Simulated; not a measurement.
# CH₂N (doublet): PBE, revPBE, r2SCAN, PBE0, B3LYP, r2SCANh over a scan of the distance H1–H2 along a hydrogen transfer, cc-pVTZ, part 2 of 3

Gaussian basis; cc-pVTZ, all electrons in the functionals.

## Step 13: r2SCAN, 0.783 Å

Input file in.yaml:

```yaml
crystal:
  periodic: [false, false, false]
  atoms:
    - {symbol: H, position_ang: [0.000000, 0.000000, -1.537271]}
    - {symbol: H, position_ang: [0.000000, 0.000000, -0.754271]}
    - {symbol: N, position_ang: [0.000000, 0.000000, 1.725813]}
    - {symbol: C, position_ang: [0.000000, 0.000000, 0.565729]}
basis:
  gaussian: {orbitals: cc-pVTZ}
magnetization: {spin_polarized: true, initial_magnetization: 1}
hamiltonian: {xc: {name: r2SCAN}}
output: {forces: true}
```

Command:

```sh
$ dft run in.yaml --threads 1 --pin off --events-out ev --progress --plain --max-ram 4096MiB --backend cpu
```

Standard output:

```text
Functional definition: r2SCAN
  name "r2SCAN"
  cite "Furness, Kaplan, Ning, Perdew & Sun, J. Phys. Chem. Lett. 11, 8208 (2020) doi:10.1021/acs.jpclett.0c02405"
  cite "Furness, Kaplan, Ning, Perdew & Sun, J. Phys. Chem. Lett. 11, 9248 (2020) doi:10.1021/acs.jpclett.0c03077"
  parent r2scan
  parameter k0 = 0.174
  parameter k1 = 0.065
  parameter a1 = 4.9479
  exchange = r2scan_x(k0 = k0, k1 = k1, a1 = a1)
  correlation = r2scan_c
459 factors; their error is unknown
mean field evaluation 1: about -2550.3400 eV, gradient 3.1e1 eV
mean field evaluation 2: about -2520.2166 eV, gradient 7.7e1 eV
mean field evaluation 4: about -2554.1550 eV, gradient 4.9e0 eV
mean field evaluation 8: about -2554.3343 eV, gradient 1.9e-1 eV
mean field evaluation 16: about -2554.3264 eV, gradient 6.2e-5 eV
mean field -2554.32640681 eV, -93.8697640657 hartree, gradient 8.1e-5 eV, S^2 0.766341; 0 other end points of the search recorded, 0 dependent functions left out
the calculation of the forces begins
reference -2554.32641512 eV, -93.8697643709 hartree; 8, 7 occupied and 80, 81 virtual orbitals, 459 factors
Total energy: -2554.32641512 eV, -93.8697643709 hartree
Atom 0 at     0.000000     0.000000    -1.537271 Å, force     0.000000    -0.000000    -2.997088 eV/Å
Atom 1 at     0.000000     0.000000    -0.754271 Å, force    -0.000000     0.000000     2.571081 eV/Å
Atom 2 at     0.000000     0.000000     1.725813 Å, force     0.000000     0.000000    -0.139563 eV/Å
Atom 3 at     0.000000     0.000000     0.565729 Å, force    -0.000000    -0.000000     0.565569 eV/Å
Dipole moment:     0.000000     0.000000    -0.617483 e Å
```

Run time: 2.7 s. Hardware: 1 thread of AMD EPYC 7R13, shared host.

From the report: ⟨S²⟩ of the determinant 0.766 (pure doublet: 0.75).

From 0.745 Å: -2.5 kcal/mol.

## Step 14: r2SCAN, 0.860 Å

Input file in.yaml:

```yaml
crystal:
  periodic: [false, false, false]
  atoms:
    - {symbol: H, position_ang: [0.000000, 0.000000, -1.556521]}
    - {symbol: H, position_ang: [0.000000, 0.000000, -0.696521]}
    - {symbol: N, position_ang: [0.000000, 0.000000, 1.706563]}
    - {symbol: C, position_ang: [0.000000, 0.000000, 0.546479]}
basis:
  gaussian: {orbitals: cc-pVTZ}
magnetization: {spin_polarized: true, initial_magnetization: 1}
hamiltonian: {xc: {name: r2SCAN}}
output: {forces: true}
```

Same command.

Standard output:

```text
Functional definition: r2SCAN
  name "r2SCAN"
  cite "Furness, Kaplan, Ning, Perdew & Sun, J. Phys. Chem. Lett. 11, 8208 (2020) doi:10.1021/acs.jpclett.0c02405"
  cite "Furness, Kaplan, Ning, Perdew & Sun, J. Phys. Chem. Lett. 11, 9248 (2020) doi:10.1021/acs.jpclett.0c03077"
  parent r2scan
  parameter k0 = 0.174
  parameter k1 = 0.065
  parameter a1 = 4.9479
  exchange = r2scan_x(k0 = k0, k1 = k1, a1 = a1)
  correlation = r2scan_c
459 factors; their error is unknown
mean field evaluation 1: about -2550.5241 eV, gradient 3.1e1 eV
mean field evaluation 2: about -2521.2311 eV, gradient 7.6e1 eV
mean field evaluation 4: about -2554.3274 eV, gradient 4.9e0 eV
mean field evaluation 8: about -2554.5060 eV, gradient 1.7e-1 eV
mean field evaluation 16: about -2554.4978 eV, gradient 6.2e-4 eV
mean field -2554.49781873 eV, -93.8760633374 hartree, gradient 1.5e-5 eV, S^2 0.763037; 0 other end points of the search recorded, 0 dependent functions left out
the calculation of the forces begins
reference -2554.49782702 eV, -93.8760636423 hartree; 8, 7 occupied and 80, 81 virtual orbitals, 459 factors
Total energy: -2554.49782702 eV, -93.8760636423 hartree
Atom 0 at     0.000000     0.000000    -1.556521 Å, force    -0.000000     0.000000    -2.264975 eV/Å
Atom 1 at     0.000000     0.000000    -0.696521 Å, force    -0.000000    -0.000000     1.944052 eV/Å
Atom 2 at     0.000000     0.000000     1.706563 Å, force     0.000000     0.000000    -0.382256 eV/Å
Atom 3 at     0.000000     0.000000     0.546479 Å, force     0.000000     0.000000     0.703179 eV/Å
Dipole moment:     0.000000     0.000000    -0.626760 e Å
```

Run time: 2.6 s. Hardware: 1 thread of AMD EPYC 7R13, shared host.

From the report: ⟨S²⟩ of the determinant 0.763 (pure doublet: 0.75).

From 0.745 Å: -6.4 kcal/mol.

## Step 15: r2SCAN, 0.936 Å

Input file in.yaml:

```yaml
crystal:
  periodic: [false, false, false]
  atoms:
    - {symbol: H, position_ang: [0.000000, 0.000000, -1.575521]}
    - {symbol: H, position_ang: [0.000000, 0.000000, -0.639521]}
    - {symbol: N, position_ang: [0.000000, 0.000000, 1.687563]}
    - {symbol: C, position_ang: [0.000000, 0.000000, 0.527479]}
basis:
  gaussian: {orbitals: cc-pVTZ}
magnetization: {spin_polarized: true, initial_magnetization: 1}
hamiltonian: {xc: {name: r2SCAN}}
```

Launched as before.

Standard output, shortened:

```text
Functional definition: r2SCAN
  name "r2SCAN"
  cite "Furness, Kaplan, Ning, Perdew & Sun, J. Phys. Chem. Lett. 11, 8208 (2020) doi:10.1021/acs.jpclett.0c02405"
  cite "Furness, Kaplan, Ning, Perdew & Sun, J. Phys. Chem. Lett. 11, 9248 (2020) doi:10.1021/acs.jpclett.0c03077"
  parent r2scan
[...]
459 factors; their error is unknown
[...]
mean field -2554.62300258 eV, -93.8806637591 hartree, gradient 8.6e-5 eV, S^2 0.759388; 0 other end points of the search recorded, 0 dependent functions left out
reference -2554.62301095 eV, -93.8806640669 hartree; 8, 7 occupied and 80, 81 virtual orbitals, 459 factors
Total energy: -2554.62301095 eV, -93.8806640669 hartree
```

Wall time 1.8 s (1 thread of AMD EPYC 7R13, shared host).

From the report: ⟨S²⟩ of the determinant 0.759 (pure doublet: 0.75).

From 0.745 Å: -9.3 kcal/mol.

## Step 16: r2SCAN, 1.013 Å

Input file in.yaml:

```yaml
crystal:
  periodic: [false, false, false]
  atoms:
    - {symbol: H, position_ang: [0.000000, 0.000000, -1.594771]}
    - {symbol: H, position_ang: [0.000000, 0.000000, -0.581771]}
    - {symbol: N, position_ang: [0.000000, 0.000000, 1.668313]}
    - {symbol: C, position_ang: [0.000000, 0.000000, 0.508229]}
basis:
  gaussian: {orbitals: cc-pVTZ}
magnetization: {spin_polarized: true, initial_magnetization: 1}
hamiltonian: {xc: {name: r2SCAN}}
output: {forces: true}
```

Launched as before.

Standard output:

```text
Functional definition: r2SCAN
  name "r2SCAN"
  cite "Furness, Kaplan, Ning, Perdew & Sun, J. Phys. Chem. Lett. 11, 8208 (2020) doi:10.1021/acs.jpclett.0c02405"
  cite "Furness, Kaplan, Ning, Perdew & Sun, J. Phys. Chem. Lett. 11, 9248 (2020) doi:10.1021/acs.jpclett.0c03077"
  parent r2scan
  parameter k0 = 0.174
  parameter k1 = 0.065
  parameter a1 = 4.9479
  exchange = r2scan_x(k0 = k0, k1 = k1, a1 = a1)
  correlation = r2scan_c
459 factors; their error is unknown
mean field evaluation 1: about -2551.0027 eV, gradient 2.9e1 eV
mean field evaluation 2: about -2528.6304 eV, gradient 6.9e1 eV
mean field evaluation 4: about -2554.5664 eV, gradient 4.1e0 eV
mean field evaluation 8: about -2554.6817 eV, gradient 9.4e-2 eV
mean field evaluation 16: about -2554.6741 eV, gradient 1.0e-4 eV
mean field -2554.67407235 eV, -93.8825405385 hartree, gradient 1.5e-5 eV, S^2 0.756201; 0 other end points of the search recorded, 0 dependent functions left out
the calculation of the forces begins
reference -2554.67408084 eV, -93.8825408505 hartree; 8, 7 occupied and 80, 81 virtual orbitals, 459 factors
Total energy: -2554.67408084 eV, -93.8825408505 hartree
Atom 0 at     0.000000     0.000000    -1.594771 Å, force    -0.000000    -0.000000    -1.974245 eV/Å
Atom 1 at     0.000000     0.000000    -0.581771 Å, force     0.000000     0.000000    -0.122926 eV/Å
Atom 2 at     0.000000     0.000000     1.668313 Å, force    -0.000000    -0.000000    -0.870272 eV/Å
Atom 3 at     0.000000     0.000000     0.508229 Å, force     0.000000     0.000000     2.967443 eV/Å
Dipole moment:     0.000000    -0.000000    -0.599844 e Å
```

Wall time 2 s (1 thread of AMD EPYC 7R13, shared host).

From the report: ⟨S²⟩ of the determinant 0.756 (pure doublet: 0.75).

From 0.745 Å: -10.5 kcal/mol.

## Step 17: PBE0, 0.745 Å

Input file in.yaml:

```yaml
crystal:
  periodic: [false, false, false]
  atoms:
    - {symbol: H, position_ang: [0.000000, 0.000000, -1.527771]}
    - {symbol: H, position_ang: [0.000000, 0.000000, -0.782771]}
    - {symbol: N, position_ang: [0.000000, 0.000000, 1.735313]}
    - {symbol: C, position_ang: [0.000000, 0.000000, 0.575229]}
basis:
  gaussian: {orbitals: cc-pVTZ}
magnetization: {spin_polarized: true, initial_magnetization: 1}
hamiltonian: {xc: {name: PBE0}}
output: {forces: true, orbitals: {seedname: orbitals}}
```

The command is unchanged.

Standard output, shortened:

```text
Functional definition: PBE0
  name "PBE0"
  cite "Adamo & Barone, J. Chem. Phys. 110, 6158 (1999) doi:10.1063/1.478522"
  cite "Perdew, Burke & Ernzerhof, Phys. Rev. Lett. 77, 3865 (1996) doi:10.1103/PhysRevLett.77.3865"
  parent pbe
[...]
471 factors; their error is unknown
[...]
mean field -2552.41944860 eV, -93.7996846442 hartree, gradient 2.4e-5 eV, S^2 0.766250; 0 other end points of the search recorded, 0 dependent functions left out
[...]
Total energy: -2552.41946956 eV, -93.7996854142 hartree
Atom 0 at     0.000000     0.000000    -1.527771 Å, force     0.000000    -0.000000    -3.756044 eV/Å
Atom 1 at     0.000000     0.000000    -0.782771 Å, force    -0.000000     0.000000     3.343845 eV/Å
Atom 2 at     0.000000     0.000000     1.735313 Å, force    -0.000000    -0.000000    -0.642304 eV/Å
Atom 3 at     0.000000     0.000000     0.575229 Å, force     0.000000     0.000000     1.054504 eV/Å
Dipole moment:     0.000000     0.000000    -0.634871 e Å
```

It took 1.6 s on 1 thread of AMD EPYC 7R13, shared host.

From the report: ⟨S²⟩ of the determinant 0.766 (pure doublet: 0.75).

## Step 18: PBE0, 0.783 Å

Input file in.yaml:

```yaml
crystal:
  periodic: [false, false, false]
  atoms:
    - {symbol: H, position_ang: [0.000000, 0.000000, -1.537271]}
    - {symbol: H, position_ang: [0.000000, 0.000000, -0.754271]}
    - {symbol: N, position_ang: [0.000000, 0.000000, 1.725813]}
    - {symbol: C, position_ang: [0.000000, 0.000000, 0.565729]}
basis:
  gaussian: {orbitals: cc-pVTZ}
magnetization: {spin_polarized: true, initial_magnetization: 1}
hamiltonian: {xc: {name: PBE0}}
output: {forces: true, orbitals: {seedname: orbitals}}
```

Same command.

Standard output, shortened:

```text
Functional definition: PBE0
  name "PBE0"
  cite "Adamo & Barone, J. Chem. Phys. 110, 6158 (1999) doi:10.1063/1.478522"
  cite "Perdew, Burke & Ernzerhof, Phys. Rev. Lett. 77, 3865 (1996) doi:10.1103/PhysRevLett.77.3865"
  parent pbe
[...]
471 factors; their error is unknown
[...]
mean field -2552.53473344 eV, -93.8039212838 hartree, gradient 2.4e-5 eV, S^2 0.765156; 0 other end points of the search recorded, 0 dependent functions left out
[...]
Total energy: -2552.53475461 eV, -93.8039220617 hartree
Atom 0 at     0.000000     0.000000    -1.537271 Å, force     0.000000     0.000000    -3.034597 eV/Å
Atom 1 at     0.000000     0.000000    -0.754271 Å, force     0.000000    -0.000000     2.769451 eV/Å
Atom 2 at     0.000000     0.000000     1.725813 Å, force     0.000000    -0.000000    -0.746262 eV/Å
Atom 3 at     0.000000     0.000000     0.565729 Å, force    -0.000000     0.000000     1.011407 eV/Å
Dipole moment:     0.000000    -0.000000    -0.644199 e Å
```

It took 1.3 s on 1 thread of AMD EPYC 7R13, shared host.

From the report: ⟨S²⟩ of the determinant 0.765 (pure doublet: 0.75).

From 0.745 Å: -2.7 kcal/mol.

## Step 19: PBE0, 0.860 Å

Input file in.yaml:

```yaml
crystal:
  periodic: [false, false, false]
  atoms:
    - {symbol: H, position_ang: [0.000000, 0.000000, -1.556521]}
    - {symbol: H, position_ang: [0.000000, 0.000000, -0.696521]}
    - {symbol: N, position_ang: [0.000000, 0.000000, 1.706563]}
    - {symbol: C, position_ang: [0.000000, 0.000000, 0.546479]}
basis:
  gaussian: {orbitals: cc-pVTZ}
magnetization: {spin_polarized: true, initial_magnetization: 1}
hamiltonian: {xc: {name: PBE0}}
output: {forces: true, orbitals: {seedname: orbitals}}
```

The command is unchanged.

Standard output, shortened:

```text
Functional definition: PBE0
  name "PBE0"
  cite "Adamo & Barone, J. Chem. Phys. 110, 6158 (1999) doi:10.1063/1.478522"
  cite "Perdew, Burke & Ernzerhof, Phys. Rev. Lett. 77, 3865 (1996) doi:10.1103/PhysRevLett.77.3865"
  parent pbe
[...]
471 factors; their error is unknown
[...]
mean field -2552.72131681 eV, -93.8107780963 hartree, gradient 3.1e-5 eV, S^2 0.762021; 0 other end points of the search recorded, 0 dependent functions left out
[...]
Total energy: -2552.72133781 eV, -93.8107788678 hartree
Atom 0 at     0.000000     0.000000    -1.556521 Å, force     0.000000     0.000000    -2.307437 eV/Å
Atom 1 at     0.000000     0.000000    -0.696521 Å, force    -0.000000    -0.000000     2.145289 eV/Å
Atom 2 at     0.000000     0.000000     1.706563 Å, force     0.000000     0.000000    -0.972668 eV/Å
Atom 3 at     0.000000     0.000000     0.546479 Å, force    -0.000000     0.000000     1.134816 eV/Å
Dipole moment:     0.000000     0.000000    -0.650478 e Å
```

Run time: 1.4 s. Hardware: 1 thread of AMD EPYC 7R13, shared host.

From the report: ⟨S²⟩ of the determinant 0.762 (pure doublet: 0.75).

From 0.745 Å: -7.0 kcal/mol.

## Step 20: PBE0, 0.936 Å

Input file in.yaml:

```yaml
crystal:
  periodic: [false, false, false]
  atoms:
    - {symbol: H, position_ang: [0.000000, 0.000000, -1.575521]}
    - {symbol: H, position_ang: [0.000000, 0.000000, -0.639521]}
    - {symbol: N, position_ang: [0.000000, 0.000000, 1.687563]}
    - {symbol: C, position_ang: [0.000000, 0.000000, 0.527479]}
basis:
  gaussian: {orbitals: cc-pVTZ}
magnetization: {spin_polarized: true, initial_magnetization: 1}
hamiltonian: {xc: {name: PBE0}}
output: {orbitals: {seedname: orbitals}}
```

The command is unchanged.

Standard output, shortened:

```text
Functional definition: PBE0
  name "PBE0"
  cite "Adamo & Barone, J. Chem. Phys. 110, 6158 (1999) doi:10.1063/1.478522"
  cite "Perdew, Burke & Ernzerhof, Phys. Rev. Lett. 77, 3865 (1996) doi:10.1103/PhysRevLett.77.3865"
  parent pbe
[...]
471 factors; their error is unknown
[...]
mean field -2552.86306498 eV, -93.8159872453 hartree, gradient 2.3e-5 eV, S^2 0.758416; 0 other end points of the search recorded, 0 dependent functions left out
reference -2552.86308548 eV, -93.8159879986 hartree; 8, 7 occupied and 80, 81 virtual orbitals, 471 factors
Total energy: -2552.86308548 eV, -93.8159879986 hartree
```

Wall time 1.2 s (1 thread of AMD EPYC 7R13, shared host).

From the report: ⟨S²⟩ of the determinant 0.758 (pure doublet: 0.75).

From 0.745 Å: -10.2 kcal/mol.

## Step 21: PBE0, 1.013 Å

Input file in.yaml:

```yaml
crystal:
  periodic: [false, false, false]
  atoms:
    - {symbol: H, position_ang: [0.000000, 0.000000, -1.594771]}
    - {symbol: H, position_ang: [0.000000, 0.000000, -0.581771]}
    - {symbol: N, position_ang: [0.000000, 0.000000, 1.668313]}
    - {symbol: C, position_ang: [0.000000, 0.000000, 0.508229]}
basis:
  gaussian: {orbitals: cc-pVTZ}
magnetization: {spin_polarized: true, initial_magnetization: 1}
hamiltonian: {xc: {name: PBE0}}
output: {forces: true, orbitals: {seedname: orbitals}}
```

Launched as before.

Standard output, shortened:

```text
Functional definition: PBE0
  name "PBE0"
  cite "Adamo & Barone, J. Chem. Phys. 110, 6158 (1999) doi:10.1063/1.478522"
  cite "Perdew, Burke & Ernzerhof, Phys. Rev. Lett. 77, 3865 (1996) doi:10.1103/PhysRevLett.77.3865"
  parent pbe
[...]
471 factors; their error is unknown
[...]
mean field -2552.93398147 eV, -93.8185933781 hartree, gradient 9.2e-6 eV, S^2 0.755278; 0 other end points of the search recorded, 0 dependent functions left out
[...]
Total energy: -2552.93400154 eV, -93.8185941159 hartree
Atom 0 at     0.000000     0.000000    -1.594771 Å, force    -0.000000    -0.000000    -2.098435 eV/Å
Atom 1 at     0.000000     0.000000    -0.581771 Å, force     0.000000    -0.000000     0.148917 eV/Å
Atom 2 at     0.000000     0.000000     1.668313 Å, force    -0.000000    -0.000000    -1.416966 eV/Å
Atom 3 at     0.000000     0.000000     0.508229 Å, force     0.000000     0.000000     3.366485 eV/Å
Dipole moment:     0.000000    -0.000000    -0.616673 e Å
```

It took 1.4 s on 1 thread of AMD EPYC 7R13, shared host.

From the report: ⟨S²⟩ of the determinant 0.755 (pure doublet: 0.75).

From 0.745 Å: -11.9 kcal/mol.

[end of part 2 of 3]
